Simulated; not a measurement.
Mg2Ge (anti-fluorite, Fm-3m), PBE (plane waves, PAW), all energies at zero smearing, with the estimated change up to a 700 eV cutoff added, with one set of potentials and settings (totals compare only within such a set). Cell of 3 atoms (1 Ge, 2 Mg): -8143.413 eV.

| element | reference phase | E (eV/atom) |
|---|---|---|
| Ge | Fd-3m, 2 atoms in the cell | -4294.9847 |
| Mg | P6_3/mmc, 2 atoms in the cell | -1923.8026 |

Formation energy per atom, worked out: (-8143.413 − 1×(-4294.9847) − 2×(-1923.8026))/3 = -0.274 eV/atom (-26 kJ per mol of atoms), at 0 K, without zero-point energy or fitted corrections.

Measured, for comparison: ΔH_f (eV/atom) -0.40 [room temperature; 298 K; as given in Amanda Wang, Ryan Kingsbury, Matthew McDermott et al., Scientific Reports (2021), doi:10.1038/s41598-021-94550-5] against -0.27. The calculation is for a static lattice.

The PBE relaxation kept the symmetry of its start; of distortions, only those at the zone centre were tested. The references are the lowest solids computed at this level, not always the standard phases.

Potentials: the later of the program's two PAW sets.
